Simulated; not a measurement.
# BH₂+ (triplet): one geometry, many settings, part 2 of 2

Gaussian basis; the settings change from run to run. The steps go on from the part before.

## Step 6: CCSDT(Q) on ROHF/6-31G*

Input file in.yaml:

```yaml
crystal:
  periodic: [false, false, false]
  atoms:
    - {symbol: B, position_ang: [0.000000, 0.000000, -0.169375]}
    - {symbol: H, position_ang: [0.000000, 0.710556, 0.908347]}
    - {symbol: H, position_ang: [0.000000, -0.710556, 0.908347]}
basis:
  gaussian: {orbitals: "6-31G*"}
total_charge: 1
magnetization: {spin_polarized: false, initial_magnetization: 2}
correlation: {method: ccsdt_q, electrons: outside_noble_gas}
```

The run is started by

```bash
$ dft run in.yaml --threads 1 --pin off --events-out ev --progress --plain --max-ram 2393MiB
```

The program printed:

```text
Functional definition: HF
  name "HF"
  cite "Fock, Z. Phys. 61, 126 (1930) doi:10.1007/BF01340294"
  parent pbe
  exchange = exact_x
  correlation = 0
333 factors; integrals over basis functions are off by at most 8.8e-8 eV
mean field evaluation 1: about -688.4353 eV, gradient 6.7e0 eV
mean field evaluation 2: about -688.4373 eV, gradient 6.7e0 eV
mean field evaluation 4: about -689.0804 eV, gradient 6.6e-1 eV
mean field evaluation 8: about -689.0883 eV, gradient 4.9e-4 eV
mean field evaluation 16: about -689.0883 eV, gradient 3.1e-6 eV
mean field evaluation 32: about -685.5712 eV, gradient 3.8e-3 eV
mean field -689.08829570 eV, -25.3235277863 hartree, gradient 3.1e-6 eV, S^2 2.000000; 0 other end points of the search recorded, 0 dependent functions left out
1 core orbitals not correlated: weight in the atoms' cores, before any rotation towards them, 1.000 or more for the frozen orbitals, at most 0.000 for the correlated occupied ones
reference -689.08829570 eV, -25.3235277863 hartree; 3, 1 occupied and 15, 17 virtual orbitals, 333 factors
second order -1.03985846 eV of doubles, -0.05167496 eV of singles
cycle   1  -1.35140451 eV  change   -2.6e-1 eV  update   4.3e-2
cycle   2  -1.50692222 eV  change   -1.6e-1 eV  update   2.2e-2
cycle   3  -1.52523558 eV  change   -1.8e-2 eV  update   7.5e-3
cycle   4  -1.52696012 eV  change   -1.7e-3 eV  update   2.1e-3
cycle   5  -1.52631080 eV  change    6.5e-4 eV  update   7.3e-4
cycle   6  -1.52659021 eV  change   -2.8e-4 eV  update   2.5e-4
cycle   7  -1.52667107 eV  change   -8.1e-5 eV  update   5.9e-5
cycle   8  -1.52663089 eV  change    4.0e-5 eV  update   1.3e-5
cycle   9  -1.52664655 eV  change   -1.6e-5 eV  update   3.8e-6
cycle  10  -1.52664524 eV  change    1.3e-6 eV  update   1.1e-6
cycle  11  -1.52664540 eV  change   -1.6e-7 eV  update   3.3e-7
perturbative correction -0.00010484 eV, -0.0000038526 hartree
Total energy: -690.61504594 eV, -25.3796348226 hartree
```

Run time: 1.1 s. Hardware: 1 thread of Arm Neoverse V1, shared host.

From the report: correlation -1.5268 eV; T1 0.023; largest double amplitude 0.08.

## Step 7: NEVPT4(SD)(4,4)/def2-SVP

Changes to in.yaml since step 6:

```diff
@@ -7,5 +7,6 @@
 basis:
-  gaussian: {orbitals: "6-31G*"}
+  gaussian: {orbitals: def2-SVP, fitting: {mean_field: def2-universal-jkfit}}
 total_charge: 1
 magnetization: {spin_polarized: false, initial_magnetization: 2}
-correlation: {method: ccsdt_q, electrons: outside_noble_gas}
+correlation: {method: fic_nevpt4_sd, electrons: outside_noble_gas, active_space: {window: {electrons: 4, orbitals: 4}}}
+accuracy: high
```

Same command.

The program printed:

```text
Functional definition: HF
  name "HF"
  cite "Fock, Z. Phys. 61, 126 (1930) doi:10.1007/BF01340294"
  parent pbe
  exchange = exact_x
  correlation = 0
111 factors; integrals over basis functions are off by at most 3.4e-1 eV
mean field evaluation 1: about -687.9807 eV, gradient 6.8e0 eV
mean field evaluation 2: about -688.5769 eV, gradient 2.3e0 eV
mean field evaluation 4: about -688.6803 eV, gradient 1.6e-1 eV
mean field -688.68074735 eV, -25.3085506607 hartree, gradient 9.0e-9 eV, S^2 2.000000; 0 other end points of the search recorded, 0 dependent functions left out
reference -688.68074735 eV, -25.3085506607 hartree; 4, 2 occupied and 20, 22 virtual orbitals, 111 factors
state -689.06919427 eV, -25.3228258215 hartree
state -689.06919427 eV, -25.3228258215 hartree; corrected -690.34605570 eV, -25.3697496137 hartree
Total energy: -690.34605570 eV, -25.3697496137 hartree
```

Wall time 0.27 s (1 thread of Arm Neoverse V1, shared host).

From the report: 36 determinants; active occupations 1.98, 1.00, 1.00, 0.02.

## Step 8: CASSCF(2,4)/def2-mTZVP

Input file in.yaml:

```yaml
crystal:
  periodic: [false, false, false]
  atoms:
    - {symbol: B, position_ang: [0.000000, 0.000000, -0.169375]}
    - {symbol: H, position_ang: [0.000000, 0.710556, 0.908347]}
    - {symbol: H, position_ang: [0.000000, -0.710556, 0.908347]}
basis:
  gaussian: {orbitals: def2-mTZVP, fitting: {mean_field: def2-universal-jkfit}}
total_charge: 1
magnetization: {spin_polarized: false, initial_magnetization: 2}
hamiltonian: {pseudopotentials: {relativity: none}}
correlation: {active_space: {window: {electrons: 2, orbitals: 4}, states: [{multiplicity: 3, weights: [0.5, 1, 1, 1]}], root: 3}}
scf: {lower_state_search: full}
output: {forces: true}
```

Launched as before.

The program printed:

```text
Functional definition: HF
  name "HF"
  cite "Fock, Z. Phys. 61, 126 (1930) doi:10.1007/BF01340294"
  parent pbe
  exchange = exact_x
  correlation = 0
111 factors; integrals over basis functions are off by at most 5.8e-1 eV
mean field evaluation 1: about -688.4910 eV, gradient 6.9e0 eV
mean field evaluation 2: about -689.0914 eV, gradient 2.4e0 eV
mean field evaluation 4: about -689.2015 eV, gradient 1.8e-1 eV
mean field evaluation 8: about -660.3819 eV, gradient 3.3e1 eV
mean field evaluation 16: about -689.2019 eV, gradient 5.9e-2 eV
mean field evaluation 32: about -689.2020 eV, gradient 6.4e-7 eV
mean field -689.20197840 eV, -25.3277055482 hartree, gradient 5.3e-7 eV, S^2 2.000000; 4 other end points of the search recorded, 0 dependent functions left out
reference -689.20197840 eV, -25.3277055482 hartree; 4, 2 occupied and 21, 23 virtual orbitals, 111 factors
state -689.08289555 eV, -25.3233293344 hartree
state -685.64759911 eV, -25.1970845187 hartree
state -684.52124957 eV, -25.1556919365 hartree
state -679.52611051 eV, -24.9721239618 hartree
the calculation of the forces begins
Total energy: -679.52611051 eV, -24.9721239618 hartree
Atom 0 at     0.000000     0.000000    -0.169375 Å, force    -0.000000     0.000000    -5.024591 eV/Å
Atom 1 at     0.000000     0.710556     0.908347 Å, force     0.000000     3.877582     2.512296 eV/Å
Atom 2 at     0.000000    -0.710556     0.908347 Å, force     0.000000    -3.877582     2.512296 eV/Å
Dipole moment:     0.000000     0.000000    -0.508053 e Å
```

Run time: 0.18 s. Hardware: 1 thread of Arm Neoverse V1, shared host.

From the report: 16 determinants; active occupations (of the averaged states) 0.71, 0.57, 0.43, 0.29.

## Step 9: MP2 on UHF/6-31G

Input file in.yaml:

```yaml
crystal:
  periodic: [false, false, false]
  atoms:
    - {symbol: B, position_ang: [0.000000, 0.000000, -0.169375]}
    - {symbol: H, position_ang: [0.000000, 0.710556, 0.908347]}
    - {symbol: H, position_ang: [0.000000, -0.710556, 0.908347]}
basis:
  gaussian: {orbitals: 6-31G}
total_charge: 1
magnetization: {spin_polarized: true, initial_magnetization: 2}
correlation: {method: mp2, electrons: all}
output: {forces: true}
```

Launched as before.

The program printed:

```text
Functional definition: HF
  name "HF"
  cite "Fock, Z. Phys. 61, 126 (1930) doi:10.1007/BF01340294"
  parent pbe
  exchange = exact_x
  correlation = 0
190 factors; integrals over basis functions are off by at most 4.6e-4 eV
mean field evaluation 1: about -688.1861 eV, gradient 6.5e0 eV
mean field evaluation 2: about -688.1877 eV, gradient 6.5e0 eV
mean field evaluation 4: about -688.7909 eV, gradient 6.1e-1 eV
mean field evaluation 8: about -688.7990 eV, gradient 8.1e-4 eV
mean field -688.79898222 eV, -25.3128957120 hartree, gradient 1.3e-6 eV, S^2 2.006713; 0 other end points of the search recorded, 0 dependent functions left out
reference -688.79898222 eV, -25.3128957120 hartree; 4, 2 occupied and 9, 11 virtual orbitals, 190 factors
second order -0.76662685 eV of doubles, -0.00000000 eV of singles
the calculation of the forces begins
Total energy: -689.56560907 eV, -25.3410687289 hartree
Atom 0 at     0.000000     0.000000    -0.169375 Å, force    -0.000000     0.000000     0.380192 eV/Å
Atom 1 at     0.000000     0.710556     0.908347 Å, force     0.000000     0.278095    -0.190096 eV/Å
Atom 2 at     0.000000    -0.710556     0.908347 Å, force    -0.000000    -0.278095    -0.190096 eV/Å
Dipole moment:     0.000000    -0.000000     0.195145 e Å
```

Wall time 0.09 s (1 thread of Arm Neoverse V1, shared host).

From the report: ⟨S²⟩ of the determinant 2.007 (pure triplet: 2.00).

## Step 10: CCSD on ROHF/pcseg-2

Input file in.yaml:

```yaml
crystal:
  periodic: [false, false, false]
  atoms:
    - {symbol: B, position_ang: [0.000000, 0.000000, -0.169375]}
    - {symbol: H, position_ang: [0.000000, 0.710556, 0.908347]}
    - {symbol: H, position_ang: [0.000000, -0.710556, 0.908347]}
basis:
  gaussian: {orbitals: pcseg-2}
total_charge: 1
magnetization: {spin_polarized: false, initial_magnetization: 2}
correlation: {method: ccsd, electrons: all, diis_vectors: 12}
```

Same command.

The program printed:

```text
Functional definition: HF
  name "HF"
  cite "Fock, Z. Phys. 61, 126 (1930) doi:10.1007/BF01340294"
  parent pbe
  exchange = exact_x
  correlation = 0
329 factors; integrals over basis functions are off by at most 1.5e-3 eV
mean field evaluation 1: about -688.6949 eV, gradient 7.0e0 eV
mean field evaluation 2: about -688.6973 eV, gradient 7.0e0 eV
mean field evaluation 4: about -689.4177 eV, gradient 7.1e-1 eV
mean field evaluation 8: about -689.4260 eV, gradient 1.3e-3 eV
mean field evaluation 16: about -689.4260 eV, gradient 3.8e-6 eV
mean field evaluation 32: about -685.9234 eV, gradient 8.6e-3 eV
mean field -689.42596626 eV, -25.3359369503 hartree, gradient 3.8e-6 eV, S^2 2.000000; 0 other end points of the search recorded, 0 dependent functions left out
reference -689.42596626 eV, -25.3359369503 hartree; 4, 2 occupied and 54, 56 virtual orbitals, 329 factors
second order -1.58396292 eV of doubles, -0.06577808 eV of singles
cycle   1  -1.91368704 eV  change   -2.6e-1 eV  update   4.0e-2
cycle   2  -2.03402906 eV  change   -1.2e-1 eV  update   1.7e-2
cycle   3  -2.04119219 eV  change   -7.2e-3 eV  update   5.8e-3
cycle   4  -2.04318444 eV  change   -2.0e-3 eV  update   1.6e-3
cycle   5  -2.04277507 eV  change    4.1e-4 eV  update   5.2e-4
cycle   6  -2.04284351 eV  change   -6.8e-5 eV  update   1.7e-4
cycle   7  -2.04287832 eV  change   -3.5e-5 eV  update   4.5e-5
cycle   8  -2.04286101 eV  change    1.7e-5 eV  update   8.6e-6
cycle   9  -2.04286372 eV  change   -2.7e-6 eV  update   2.4e-6
Total energy: -691.46882998 eV, -25.4110108072 hartree
```

Run time: 0.78 s. Hardware: 1 thread of Arm Neoverse V1, shared host.

From the report: correlation -2.0429 eV; T1 0.017; largest double amplitude 0.06.

## Step 11: All runs side by side

| level | correlated | functions | energy (eV) | time |
| --- | --- | --- | --- | --- |
| CCSD on UHF/aug-cc-pVDZ | valence | 41 | -691.0984 | 0.84 s |
| MRCISD+Q(4,7)/6-31++G** | outside noble gas | 31 | -690.9709 | 1.9 s |
| CCSDT(Q)/B/6-31G* (on B3LYP orbitals) | outside noble gas | 19 | -690.5884 | 1.3 s |
| CISD/def2-SVPD | valence | 36 | -690.4640 | 0.99 s |
| CCSDT(Q) on ROHF/6-31G* | outside noble gas | 19 | -690.6150 | 1.1 s |
| NEVPT4(SD)(4,4)/def2-SVP | outside noble gas | 24 | -690.3461 | 0.27 s |
| CASSCF(2,4)/def2-mTZVP (excited root 3 of an average) |  | 25 | -679.5261 | 0.18 s |
| MP2 on UHF/6-31G | all | 13 | -689.5656 | 0.09 s |
| CCSD on ROHF/pcseg-2 | all | 58 | -691.4688 | 0.78 s |

## Step 12: Outcome

This closing draws on all 2 parts.

| quantity | value |
| --- | --- |
| runs | 9 |
| quickest | MP2 on UHF/6-31G, 0.09 s |
| slowest | MRCISD+Q(4,7)/6-31++G**, 1.9 s |

In words: Total energies in different bases, with other cores or another treatment of relativity can't be set against each other. MRCISD+Q(4,7)/6-31++G** took 21 times as long as MP2 on UHF/6-31G; the jobs differ in more than the method.
